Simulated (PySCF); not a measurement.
# MgO (magnesium oxide): r2SCAN/aug-cc-pVTZ

Aim: the vertical electron affinity of MgO (magnesium oxide) at r2SCAN/aug-cc-pVTZ, from 2 runs. Input form: a Python script.

Program for the calculation: PySCF 2.14.0.

1 further run of the same task is left out (set aside as unsound or not needed).

**1. Starting point**

MgO has 2 atoms, charge 0, and is taken as a singlet. SMILES: `[O]=[Mg]`. The shape comes from GFN2-xTB, which is rough for such elements, and wasn't checked as a minimum.

Bond lengths: O1–Mg2 1.642 Å.

**2. A single-point energy at r2SCAN/aug-cc-pVTZ**

The input, calc.py:

```python
from pyscf import gto, dft

system = gto.M(
    atom='''
O      0.000000     0.000000     0.000000
Mg     0.000000     0.000000     3.102874
''',
    spin=0,
    verbose=4,
    unit='bohr',
    max_memory=1860,
    basis='aug-cc-pvtz',
)

mf = dft.RKS(system, xc='r2scan')
mf.grids.level = 5
mf.conv_tol = 1e-10
mf.kernel()
if not mf.converged:
    mf = mf.newton().run(mf.mo_coeff, mf.mo_occ)

e_final = mf.e_tot
print('E(%s) = %.9f' % ('R2SCAN', e_final))
```

Started as:

```bash
$ OMP_NUM_THREADS=1 python calc.py
```

What it wrote:

```text
PySCF version 2.14.0

[INPUT] num. atoms = 2
[INPUT] num. electrons = 20
[INPUT] charge = 0
[INPUT] spin (= nelec alpha-beta = 2S) = 0
[INPUT] symmetry False subgroup None
[INPUT] Mole.unit = bohr
[INPUT] Symbol           X                Y                Z      unit          X                Y                Z       unit  Magmom
[INPUT]  1 O      0.000000000000   0.000000000000   0.000000000000 AA    0.000000000000   0.000000000000   0.000000000000 Bohr   0.0
[INPUT]  2 Mg     0.000000000000   0.000000000000   1.641970209156 AA    0.000000000000   0.000000000000   3.102874000000 Bohr   0.0

nuclear repulsion = 30.9390584342129
number of shells = 26
number of NR pGTOs = 136
number of NR cGTOs = 96
basis = aug-cc-pvtz
ecp = {}

******** <class 'pyscf.dft.rks.RKS'> ********
method = RKS
initial guess = minao
damping factor = 0
level_shift factor = 0
DIIS = <class 'pyscf.scf.diis.CDIIS'>
diis_start_cycle = 1
diis_space = 8
diis_damp = 0
SCF conv_tol = 1e-10
SCF conv_tol_grad = None
SCF max_cycles = 50
direct_scf = True
direct_scf_tol = 1e-13
XC library pyscf.dft.libxc version 7.0.0
    S. Lehtola, C. Steigemann, M. J.T. Oliveira, and M. A.L. Marques.,  SoftwareX 7, 1–5 (2018)
XC functionals = r2scan
    J. W. Furness, A. D. Kaplan, J. Ning, J. P. Perdew, and J. Sun.,  J. Phys. Chem. Lett. 11, 8208-8215 (2020)
    J. W. Furness, A. D. Kaplan, J. Ning, J. P. Perdew, and J. Sun.,  J. Phys. Chem. Lett. 11, 9248-9248 (2020)
    J. W. Furness, A. D. Kaplan, J. Ning, J. P. Perdew, and J. Sun.,  J. Phys. Chem. Lett. 11, 8208-8215 (2020)
    J. W. Furness, A. D. Kaplan, J. Ning, J. P. Perdew, and J. Sun.,  J. Phys. Chem. Lett. 11, 9248-9248 (2020)
radial grids:
    Treutler-Ahlrichs [JCP 102, 346 (1995); DOI:10.1063/1.469408] (M4) radial grids

becke partition: Becke, JCP 88, 2547 (1988); DOI:10.1063/1.454033
pruning grids: <function nwchem_prune>
grids dens level: 5
symmetrized grids: False
atomic radii adjust function: <function treutler_atomic_radii_adjust>
small_rho_cutoff = 0
Set gradient conv threshold to 1e-05
Initial guess from minao.
tot grids = 84624
init E= -275.229648537906
  HOMO = -0.420538463473779  LUMO = -0.142429444957465  gap/eV = 7.56773
cycle= 1 E= -274.713911293953  delta_E= 0.516  |g|= 1.38  |ddm|= 1.24
  HOMO = -0.0275527903034616  LUMO = -0.00652458632113984  gap/eV = 0.57221
cycle= 2 E= -267.091912570601  delta_E= 7.62  |g|= 2.95  |ddm|= 2.52
  HOMO = -0.413331011422865  LUMO = -0.120244744053648  gap/eV = 7.97528
cycle= 3 E= -274.87354918465  delta_E= -7.78  |g|= 1.01  |ddm|=  2.5
  HOMO = -0.107063191900595  LUMO = -0.0807610724657497  gap/eV = 0.71572
cycle= 4 E= -274.765888654608  delta_E= 0.108  |g|= 1.27  |ddm|= 1.31
  HOMO = -0.122148770642681  LUMO = -0.0982480269523975  gap/eV = 0.65037
cycle= 5 E= -274.965411153001  delta_E= -0.2  |g|= 0.941  |ddm|= 0.214
  HOMO = -0.166088201913574  LUMO = -0.134674473790763  gap/eV = 0.85481
cycle= 6 E= -275.153145388428  delta_E= -0.188  |g|= 0.367  |ddm|= 0.31
  HOMO = -0.184384157755031  LUMO = -0.145911666232312  gap/eV = 1.04689
cycle= 7 E= -275.184113246485  delta_E= -0.031  |g|= 0.0217  |ddm|= 0.192
  HOMO = -0.184952996242537  LUMO = -0.148511163697744  gap/eV = 0.99163
cycle= 8 E= -275.183580066252  delta_E= 0.000533  |g|= 0.0495  |ddm|= 0.0563
  HOMO = -0.18768908009744  LUMO = -0.149236000488802  gap/eV = 1.04636
cycle= 9 E= -275.184250077204  delta_E= -0.00067  |g|= 0.00213  |ddm|= 0.0329
  HOMO = -0.187775764250992  LUMO = -0.149391828973032  gap/eV = 1.04448
cycle= 10 E= -275.184251746462  delta_E= -1.67e-06  |g|= 0.000242  |ddm|= 0.00284
  HOMO = -0.187761756546979  LUMO = -0.14938148743984  gap/eV = 1.04438
cycle= 11 E= -275.184251761733  delta_E= -1.53e-08  |g|= 0.000107  |ddm|= 0.000417
  HOMO = -0.187755217889707  LUMO = -0.149378784688167  gap/eV = 1.04428
cycle= 12 E= -275.184251764789  delta_E= -3.06e-09  |g|= 3.9e-06  |ddm|= 0.000113
  HOMO = -0.187754813315049  LUMO = -0.149378157099328  gap/eV = 1.04428
cycle= 13 E= -275.184251764793  delta_E= -4.26e-12  |g|= 3.38e-06  |ddm|= 2.62e-05
  HOMO = -0.187756329644804  LUMO = -0.149378521491691  gap/eV = 1.04431
Extra cycle  E= -275.184251764609  delta_E= 1.84e-10  |g|= 2.7e-05  |ddm|= 1.77e-05
converged SCF energy = -275.184251764609
E(R2SCAN) = -275.184251765
```

Run time: 51 s. Hardware: 1 thread of Arm Neoverse V1, shared host; peak memory 0.49 GiB.

**3. The doublet anion, same level**

The input, run.py:

```python
from pyscf import gto, dft

mol = gto.M(
    atom=[
    ('O', (0.000000, 0.000000, 0.000000)),
    ('Mg', (0.000000, 0.000000, 1.641970)),
],
    basis='aug-cc-pvtz',
    verbose=4,
    charge=-1,
    max_memory=1860,
    spin=1,
)

myscf = dft.UKS(mol)
myscf.xc = 'r2scan'
myscf.conv_tol = 1e-10
myscf.grids.level = 5
myscf.kernel()
if not myscf.converged:
    myscf = myscf.newton().run(myscf.mo_coeff, myscf.mo_occ)

etot = myscf.e_tot
print('E(%s) = %.9f' % ('R2SCAN', etot))
```

Started as:

```bash
$ OMP_NUM_THREADS=1 python run.py
```

What it wrote:

```text
PySCF version 2.14.0

[INPUT] num. atoms = 2
[INPUT] num. electrons = 21
[INPUT] charge = -1
[INPUT] spin (= nelec alpha-beta = 2S) = 1
[INPUT] symmetry False subgroup None
[INPUT] Mole.unit = angstrom
[INPUT] Symbol           X                Y                Z      unit          X                Y                Z       unit  Magmom
[INPUT]  1 O      0.000000000000   0.000000000000   0.000000000000 AA    0.000000000000   0.000000000000   0.000000000000 Bohr   0.0
[INPUT]  2 Mg     0.000000000000   0.000000000000   1.641970000000 AA    0.000000000000   0.000000000000   3.102873604752 Bohr   0.0

nuclear repulsion = 30.9390623752687
number of shells = 26
number of NR pGTOs = 136
number of NR cGTOs = 96
basis = aug-cc-pvtz
ecp = {}

[... 37 lines left out ...]
WARN: HOMO -0.14242944231774 >= LUMO -0.142429442317738
[... 4 lines left out ...]
WARN: beta  nocc = 10  HOMO 0.068947070536809 >= LUMO 0.0689470705368214
[... 1 line left out ...]
WARN: HOMO 0.103487997726106 >= LUMO 0.0689470705368214
[... 8 lines left out ...]
WARN: beta  nocc = 10  HOMO 0.0681834258180767 >= LUMO 0.0681848245379986
[... 1 line left out ...]
WARN: HOMO 0.0768943552367283 >= LUMO 0.0681848245379986
[... 54 lines left out ...]
converged SCF energy = -275.250182747771  <S^2> = 0.75889053  2S+1 = 2.0088709
E(R2SCAN) = -275.250182748
```

It took 44 s on 1 thread of Arm Neoverse V1, shared host; peak memory 0.5 GiB.

**4. What came out**

Level: r2SCAN/aug-cc-pVTZ.

```
                                         quantity          value
                        singlet MgO: total energy  -275.18425 Eh
                       singlet MgO: dipole moment         7.17 D
                         singlet MgO: HOMO energy       -5.11 eV
                         singlet MgO: LUMO energy       -4.06 eV
                       singlet MgO: HOMO–LUMO gap        1.04 eV
                      doublet anion: total energy  -275.25018 Eh
doublet anion: HOMO energy (highest over α and β)        0.51 eV
 doublet anion: LUMO energy (lowest over α and β)        1.74 eV
                              doublet anion: ⟨S²⟩          0.759
vertical electron affinity (to the doublet anion)       1.794 eV
```

What this shows: At fixed nuclei the extra electron is bound by 1.79 eV (173 kJ/mol). The HOMO (doublet anion) lies at positive energy, 0.51 eV, as semi-local functionals often give for anions; only total energies tell whether the electron is bound.
